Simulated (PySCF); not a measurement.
# P2: basis, grid and Hamiltonian, part 2 of 3

PySCF 2.14.0; each run moves one setting of the base script, with the edits that it forces. The steps go on from the part before.

### 4 Def2-svp

Variant 2 changes basis set: pcseg-1 → def2-svp.

input.py reads:

```python
from pyscf import gto, dft
from pyscf.geomopt.geometric_solver import optimize

mol = gto.M(
    atom='P 0 0 0; P 0 0 1.917',
    basis='def2-svp',
    charge=0,
    spin=0,
    verbose=4,
)
mf = dft.RKS(mol, xc='mn15l')
mf.kernel()
g = mf.nuc_grad_method()
g.grid_response = True
mol_eq = optimize(g.as_scanner(), maxsteps=30)
print('optimised geometry (angstrom)')
print(mol_eq.tostring('raw'))
print('orbital energies (hartree):', mf.mo_energy[..., max(0, mol.nelec[1]-3):mol.nelec[0]+3].round(4))
```

On the command line:

```sh
> OMP_NUM_THREADS=1 python input.py
```

The program printed:

```text
[... 14 set-up lines left out, the same as in an earlier log ...]
number of shells = 16
number of NR pGTOs = 72
[... 1 set-up line left out, the same as in an earlier log ...]
basis = def2-svp
[... 26 set-up lines left out, the same as in an earlier log ...]
grids dens level: 3
[... 5 set-up lines left out, the same as in an earlier log ...]
tot grids = 38360
init E= -682.370038941046
  HOMO = -0.282699727709757  LUMO = -0.121313718306125  gap/eV = 4.39154
cycle= 1 E= -682.319082512109  delta_E= 0.051  |g|= 0.125  |ddm|= 1.85
  HOMO = -0.257211564135747  LUMO = -0.110384402437956  gap/eV = 3.99537
cycle= 2 E= -682.32157730304  delta_E= -0.00249  |g|= 0.0833  |ddm|= 0.301
  HOMO = -0.271472517468321  LUMO = -0.11648941836007  gap/eV = 4.21730
cycle= 3 E= -682.32426700846  delta_E= -0.00269  |g|= 0.00932  |ddm|= 0.121
  HOMO = -0.269101067333028  LUMO = -0.114525118059138  gap/eV = 4.20623
cycle= 4 E= -682.324294743663  delta_E= -2.77e-05  |g|= 0.000849  |ddm|= 0.0158
  HOMO = -0.269288205387038  LUMO = -0.114721522974537  gap/eV = 4.20597
cycle= 5 E= -682.324294962866  delta_E= -2.19e-07  |g|= 6.16e-05  |ddm|= 0.00241
  HOMO = -0.269271379818317  LUMO = -0.114698539198969  gap/eV = 4.20614
cycle= 6 E= -682.324294964444  delta_E= -1.58e-09  |g|= 1.51e-06  |ddm|= 0.000184
  HOMO = -0.269271760624657  LUMO = -0.114698719980713  gap/eV = 4.20615
cycle= 7 E= -682.324294964444  delta_E= -4.55e-13  |g|= 8.74e-08  |ddm|= 2.91e-06
  HOMO = -0.269271717475758  LUMO = -0.114698682307792  gap/eV = 4.20615
Extra cycle  E= -682.324294964445  delta_E= -4.55e-13  |g|= 6.06e-08  |ddm|= 2.75e-07
converged SCF energy = -682.324294964445
Create scanner for <class 'pyscf.grad.rks.Gradients'>
Create scanner for <class 'pyscf.dft.rks.RKS'>
input.py

Current date and time:

#|     Arguments passed to driver run_optimizer():      |#
logIni                    <dir>
maxiter                   30
----------------------------------------------------------
Custom engine selected.
Bonds will be generated from interatomic distances less than 1.20 times sum of covalent radii
6 internal coordinates being used (instead of 6 Cartesians)
Internal coordinate system (atoms numbered from 1):
Distance 1-2
Translation-X 1-2
Translation-Y 1-2
Translation-Z 1-2
Rotation-A 1-2
Rotation-B 1-2
Rotation-C 1-2
> ===== Optimization Info: ====
> Job type: Energy minimization
> Maximum number of optimization cycles: 30
> Initial / maximum trust radius (Angstrom): 0.100 / 0.300
> Convergence Criteria:
> Will converge when all 5 criteria are reached:
>  |Delta-E| < 1.00e-06
>  RMS-Grad  < 3.00e-04
>  Max-Grad  < 4.50e-04
>  RMS-Disp  < 1.20e-03
>  Max-Disp  < 1.80e-03
> === End Optimization Info ===

Geometry optimization cycle 1
Cartesian coordinates (Angstrom)
 Atom        New coordinates             dX        dY        dZ
   P   0.000000   0.000000   0.000000    0.000000  0.000000  0.000000
   P   0.000000   0.000000   1.917000    0.000000  0.000000  0.000000

WARN: Mole.unit (angstrom) is changed to Bohr

New geometry
   1 P      0.000000000000   0.000000000000   0.000000000000 AA    0.000000000000   0.000000000000   0.000000000000 Bohr
   2 P      0.000000000000   0.000000000000   1.917000000000 AA    0.000000000000   0.000000000000   3.622604980791 Bohr

******** <class 'pyscf.scf.hf.RKS_Scanner'> ********
method = RKS_Scanner
initial guess = minao
damping factor = 0
level_shift factor = 0
DIIS = <class 'pyscf.scf.diis.CDIIS'>
diis_start_cycle = 1
diis_space = 8
diis_damp = 0
SCF conv_tol = 1e-09
SCF conv_tol_grad = None
SCF max_cycles = 50
direct_scf = True
direct_scf_tol = 1e-13
XC library pyscf.dft.libxc version 7.0.0
    S. Lehtola, C. Steigemann, M. J.T. Oliveira, and M. A.L. Marques.,  SoftwareX 7, 1–5 (2018)
XC functionals = mn15l
    H. S. Yu, X. He, and D. G. Truhlar.,  J. Chem. Theory Comput. 12, 1280-1293 (2016)
    H. S. Yu, X. He, and D. G. Truhlar.,  J. Chem. Theory Comput. 12, 1280-1293 (2016)
radial grids:
    Treutler-Ahlrichs [JCP 102, 346 (1995); DOI:10.1063/1.469408] (M4) radial grids

becke partition: Becke, JCP 88, 2547 (1988); DOI:10.1063/1.454033
pruning grids: <function nwchem_prune>
grids dens level: 3
symmetrized grids: False
atomic radii adjust function: <function treutler_atomic_radii_adjust>
small_rho_cutoff = 0
Set gradient conv threshold to 3.16228e-05
tot grids = 38360
init E= -682.324294964445
  HOMO = -0.269271739691164  LUMO = -0.114698695008539  gap/eV = 4.20615
cycle= 1 E= -682.324294964444  delta_E= 4.55e-13  |g|= 4.95e-08  |ddm|= 1.51e-07
  HOMO = -0.269271722595436  LUMO = -0.114698685052763  gap/eV = 4.20615
Extra cycle  E= -682.324294964444  delta_E= -2.27e-13  |g|= 4.61e-08  |ddm|= 1.25e-07
converged SCF energy = -682.324294964444

******** <class 'pyscf.grad.rhf.Gradients_Scanner'> for <class 'pyscf.scf.hf.RKS_Scanner'> ********
unit = Eh/Bohr
grid_response = True
--------------- RKS_Scanner gradients ---------------
         x                y                z
0 P    -0.0000000000    -0.0000000000    -0.0204563225
1 P     0.0000000000     0.0000000000     0.0204563225
----------------------------------------------
cycle 1: E = -682.324294964  dE = -682.324  norm(grad) = 0.0289296
Step    0 : Gradient = 2.046e-02/2.046e-02 (rms/max) Energy = -682.3242949644
Hessian Eigenvalues: 5.00000e-02 5.00000e-02 5.00000e-02 ... 5.00000e-02 5.00000e-02 4.61518e-01

Geometry optimization cycle 2
Cartesian coordinates (Angstrom)
 Atom        New coordinates             dX        dY        dZ
   P   0.000000   0.000000   0.011728    0.000000  0.000000  0.011728
   P  -0.000000  -0.000000   1.905272   -0.000000 -0.000000 -0.011728
New geometry
   1 P      0.000000000000   0.000000000000   0.011727616914 AA    0.000000000000   0.000000000000   0.022161984061 Bohr
   2 P     -0.000000000000  -0.000000000000   1.905272383086 AA   -0.000000000000  -0.000000000000   3.600442996730 Bohr

******** <class 'pyscf.scf.hf.RKS_Scanner'> ********
method = RKS_Scanner
initial guess = minao
damping factor = 0
level_shift factor = 0
DIIS = <class 'pyscf.scf.diis.CDIIS'>
diis_start_cycle = 1
diis_space = 8
diis_damp = 0
SCF conv_tol = 1e-09
SCF conv_tol_grad = None
SCF max_cycles = 50
direct_scf = True
direct_scf_tol = 1e-13
XC library pyscf.dft.libxc version 7.0.0
    S. Lehtola, C. Steigemann, M. J.T. Oliveira, and M. A.L. Marques.,  SoftwareX 7, 1–5 (2018)
XC functionals = mn15l
    H. S. Yu, X. He, and D. G. Truhlar.,  J. Chem. Theory Comput. 12, 1280-1293 (2016)
    H. S. Yu, X. He, and D. G. Truhlar.,  J. Chem. Theory Comput. 12, 1280-1293 (2016)
radial grids:
    Treutler-Ahlrichs [JCP 102, 346 (1995); DOI:10.1063/1.469408] (M4) radial grids

becke partition: Becke, JCP 88, 2547 (1988); DOI:10.1063/1.454033
pruning grids: <function nwchem_prune>
grids dens level: 3
symmetrized grids: False
atomic radii adjust function: <function treutler_atomic_radii_adjust>
small_rho_cutoff = 0
Set gradient conv threshold to 3.16228e-05
tot grids = 38360
init E= -682.335023219166
  HOMO = -0.264637315957076  LUMO = -0.105784449626418  gap/eV = 4.32261
cycle= 1 E= -682.324787722696  delta_E= 0.0102  |g|= 0.00912  |ddm|= 0.0407
  HOMO = -0.273245664803135  LUMO = -0.112934178809561  gap/eV = 4.36230
cycle= 2 E= -682.324799878055  delta_E= -1.22e-05  |g|= 0.00759  |ddm|= 0.0249
  HOMO = -0.271727433883177  LUMO = -0.112036105952576  gap/eV = 4.34542
cycle= 3 E= -682.324821758267  delta_E= -2.19e-05  |g|= 7.88e-05  |ddm|= 0.0102
  HOMO = -0.271678731093113  LUMO = -0.11198954559175  gap/eV = 4.34536
cycle= 4 E= -682.324821760293  delta_E= -2.03e-09  |g|= 6.02e-06  |ddm|= 0.000138
  HOMO = -0.271679642062899  LUMO = -0.111990910416855  gap/eV = 4.34535
cycle= 5 E= -682.324821760289  delta_E= 4.32e-12  |g|= 6.42e-06  |ddm|= 2.19e-05
  HOMO = -0.27167912127412  LUMO = -0.111990234289472  gap/eV = 4.34536
Extra cycle  E= -682.324821760079  delta_E= 2.1e-10  |g|= 2.3e-05  |ddm|= 3.66e-05
converged SCF energy = -682.324821760079

******** <class 'pyscf.grad.rhf.Gradients_Scanner'> for <class 'pyscf.scf.hf.RKS_Scanner'> ********
unit = Eh/Bohr
grid_response = True
--------------- RKS_Scanner gradients ---------------
         x                y                z
0 P     0.0000000000     0.0000000000    -0.0029917698
1 P    -0.0000000000    -0.0000000000     0.0029917698
----------------------------------------------
cycle 2: E = -682.32482176  dE = -0.000526796  norm(grad) = 0.004231
Step    1 : Displace = 1.173e-02/1.173e-02 (rms/max) Trust = 1.000e-01 (=) Grad = 2.992e-03/2.992e-03 (rms/max) E (change) = -682.3248217601 (-5.268e-04) Quality = 1.162
Hessian Eigenvalues: 5.00000e-02 5.00000e-02 5.00000e-02 ... 5.00000e-02 5.00000e-02 3.94021e-01

Geometry optimization cycle 3
Cartesian coordinates (Angstrom)
 Atom        New coordinates             dX        dY        dZ
   P  -0.000000   0.000000   0.013737   -0.000000 -0.000000  0.002009
   P   0.000000  -0.000000   1.903263    0.000000  0.000000 -0.002009
New geometry
   1 P     -0.000000000000   0.000000000000   0.013736619436 AA   -0.000000000000   0.000000000000   0.025958448612 Bohr
   2 P      0.000000000000  -0.000000000000   1.903263380563 AA    0.000000000000  -0.000000000000   3.596646532179 Bohr

******** <class 'pyscf.scf.hf.RKS_Scanner'> ********
method = RKS_Scanner
initial guess = minao
damping factor = 0
level_shift factor = 0
DIIS = <class 'pyscf.scf.diis.CDIIS'>
diis_start_cycle = 1
diis_space = 8
diis_damp = 0
SCF conv_tol = 1e-09
SCF conv_tol_grad = None
SCF max_cycles = 50
direct_scf = True
direct_scf_tol = 1e-13
XC library pyscf.dft.libxc version 7.0.0
    S. Lehtola, C. Steigemann, M. J.T. Oliveira, and M. A.L. Marques.,  SoftwareX 7, 1–5 (2018)
XC functionals = mn15l
    H. S. Yu, X. He, and D. G. Truhlar.,  J. Chem. Theory Comput. 12, 1280-1293 (2016)
    H. S. Yu, X. He, and D. G. Truhlar.,  J. Chem. Theory Comput. 12, 1280-1293 (2016)
radial grids:
    Treutler-Ahlrichs [JCP 102, 346 (1995); DOI:10.1063/1.469408] (M4) radial grids

becke partition: Becke, JCP 88, 2547 (1988); DOI:10.1063/1.454033
pruning grids: <function nwchem_prune>
grids dens level: 3
symmetrized grids: False
atomic radii adjust function: <function treutler_atomic_radii_adjust>
small_rho_cutoff = 0
Set gradient conv threshold to 3.16228e-05
tot grids = 38360
init E= -682.326573358823
  HOMO = -0.270891274560288  LUMO = -0.110457211753253  gap/eV = 4.36563
cycle= 1 E= -682.324831406166  delta_E= 0.00174  |g|= 0.00156  |ddm|= 0.00706
  HOMO = -0.272365964458231  LUMO = -0.111680881108403  gap/eV = 4.37246
cycle= 2 E= -682.324831720753  delta_E= -3.15e-07  |g|= 0.00133  |ddm|= 0.00427
  HOMO = -0.27211002299936  LUMO = -0.11153008984959  gap/eV = 4.36960
cycle= 3 E= -682.324832302067  delta_E= -5.81e-07  |g|= 0.000478  |ddm|= 0.00198
  HOMO = -0.272103751208844  LUMO = -0.111525571375768  gap/eV = 4.36955
cycle= 4 E= -682.324832391599  delta_E= -8.95e-08  |g|= 0.000143  |ddm|= 0.00077
  HOMO = -0.272099021549517  LUMO = -0.111520776525585  gap/eV = 4.36956
cycle= 5 E= -682.324832400417  delta_E= -8.82e-09  |g|= 4.87e-07  |ddm|= 0.000178
  HOMO = -0.272099047395492  LUMO = -0.111520839171533  gap/eV = 4.36956
cycle= 6 E= -682.324832400417  delta_E= 2.27e-13  |g|= 1.6e-07  |ddm|= 1.66e-06
  HOMO = -0.272099004361395  LUMO = -0.11152077994182  gap/eV = 4.36956
Extra cycle  E= -682.324832400418  delta_E= -9.09e-13  |g|= 6.45e-08  |ddm|= 5.86e-07
converged SCF energy = -682.324832400418

******** <class 'pyscf.grad.rhf.Gradients_Scanner'> for <class 'pyscf.scf.hf.RKS_Scanner'> ********
unit = Eh/Bohr
grid_response = True
--------------- RKS_Scanner gradients ---------------
         x                y                z
0 P    -0.0000000000     0.0000000000     0.0001992556
1 P     0.0000000000    -0.0000000000    -0.0001992556
----------------------------------------------
cycle 3: E = -682.3248324  dE = -1.06403e-05  norm(grad) = 0.00028179
Step    2 : Displace = 2.009e-03/2.009e-03 (rms/max) Trust = 1.414e-01 (+) Grad = 1.993e-04/1.993e-04 (rms/max) E (change) = -682.3248324004 (-1.064e-05) Quality = 0.937
Hessian Eigenvalues: 5.00000e-02 5.00000e-02 5.00000e-02 ... 5.00000e-02 5.00000e-02 4.20263e-01

Geometry optimization cycle 4
Cartesian coordinates (Angstrom)
 Atom        New coordinates             dX        dY        dZ
   P  -0.000000  -0.000000   0.013611    0.000000 -0.000000 -0.000125
   P   0.000000   0.000000   1.903389   -0.000000  0.000000  0.000125
New geometry
   1 P     -0.000000000000  -0.000000000000   0.013611172297 AA   -0.000000000000  -0.000000000000   0.025721387876 Bohr
   2 P      0.000000000000   0.000000000000   1.903388827703 AA    0.000000000000   0.000000000000   3.596883592915 Bohr

******** <class 'pyscf.scf.hf.RKS_Scanner'> ********
method = RKS_Scanner
initial guess = minao
damping factor = 0
level_shift factor = 0
DIIS = <class 'pyscf.scf.diis.CDIIS'>
diis_start_cycle = 1
diis_space = 8
diis_damp = 0
SCF conv_tol = 1e-09
SCF conv_tol_grad = None
SCF max_cycles = 50
direct_scf = True
direct_scf_tol = 1e-13
XC library pyscf.dft.libxc version 7.0.0
    S. Lehtola, C. Steigemann, M. J.T. Oliveira, and M. A.L. Marques.,  SoftwareX 7, 1–5 (2018)
XC functionals = mn15l
    H. S. Yu, X. He, and D. G. Truhlar.,  J. Chem. Theory Comput. 12, 1280-1293 (2016)
    H. S. Yu, X. He, and D. G. Truhlar.,  J. Chem. Theory Comput. 12, 1280-1293 (2016)
radial grids:
    Treutler-Ahlrichs [JCP 102, 346 (1995); DOI:10.1063/1.469408] (M4) radial grids

becke partition: Becke, JCP 88, 2547 (1988); DOI:10.1063/1.454033
pruning grids: <function nwchem_prune>
grids dens level: 3
symmetrized grids: False
atomic radii adjust function: <function treutler_atomic_radii_adjust>
small_rho_cutoff = 0
Set gradient conv threshold to 3.16228e-05
tot grids = 38360
init E= -682.324723910805
  HOMO = -0.272148180937114  LUMO = -0.111616604124745  gap/eV = 4.36829
cycle= 1 E= -682.324832443358  delta_E= -0.000109  |g|= 9.72e-05  |ddm|= 0.000442
  HOMO = -0.272056084118699  LUMO = -0.11154017815438  gap/eV = 4.36786
cycle= 2 E= -682.324832444736  delta_E= -1.38e-09  |g|= 8.09e-05  |ddm|= 0.000265
  HOMO = -0.272072243206356  LUMO = -0.111549697256435  gap/eV = 4.36804
cycle= 3 E= -682.324832447221  delta_E= -2.48e-09  |g|= 9.25e-07  |ddm|= 0.000108
  HOMO = -0.272072737687236  LUMO = -0.111550165526378  gap/eV = 4.36804
cycle= 4 E= -682.32483244722  delta_E= 1.14e-12  |g|= 1.26e-06  |ddm|= 2.39e-06
  HOMO = -0.272072739193306  LUMO = -0.111550162648649  gap/eV = 4.36804
Extra cycle  E= -682.32483244721  delta_E= 9.55e-12  |g|= 4.64e-06  |ddm|= 7.31e-06
converged SCF energy = -682.32483244721

******** <class 'pyscf.grad.rhf.Gradients_Scanner'> for <class 'pyscf.scf.hf.RKS_Scanner'> ********
unit = Eh/Bohr
grid_response = True
--------------- RKS_Scanner gradients ---------------
         x                y                z
0 P    -0.0000000000     0.0000000000    -0.0000017800
1 P     0.0000000000    -0.0000000000     0.0000017800
----------------------------------------------
cycle 4: E = -682.324832447  dE = -4.67928e-08  norm(grad) = 2.51727e-06
Step    3 : Displace = 1.254e-04/1.254e-04 (rms/max) Trust = 2.000e-01 (+) Grad = 1.780e-06/1.780e-06 (rms/max) E (change) = -682.3248324472 (-4.679e-08) Quality = 0.991
Hessian Eigenvalues: 5.00000e-02 5.00000e-02 5.00000e-02 ... 5.00000e-02 5.00000e-02 4.20263e-01
Converged! =D

    #| If this code has benefited your research, please support us by citing: |#
    #| Wang, L.-P.; Song, C.C. (2016) "Geometry optimization made simple with |#
    #| translation and rotation coordinates", J. Chem, Phys. 144, 214108.     |#
    #|                                     |#
optimised geometry (angstrom)
P          -0.00000000       -0.00000000        0.01361117
P           0.00000000        0.00000000        1.90338883
orbital energies (hartree): [-0.2813 -0.2693 -0.2693 -0.1147 -0.1147  0.0918]
```

Run time: 6.8 s. Hardware: 1 thread of Intel Xeon Platinum 8375C at 2.90GHz, shared host.

Outcome: at the starting geometry E(SCF) = -682.324295 Eh (+6.1708 eV from the base), 7 cycles, optimised bond 1.890 Å in 4 steps; the optimisation lowers the energy by 0.015 eV.

The steps of the relaxation:

| step | energy from step 1 (hartree) |
| --- | --- |
| 1 | 0.000000 |
| 2 | -0.000527 |
| 3 | -0.000537 |
| 4 | -0.000537 |

The bond:

| bond | before (Å) | after (Å) | change (Å) |
| --- | --- | --- | --- |
| P1–P2 | 1.917 | 1.890 | -0.027 |

(Continued in part 3 of 3.)
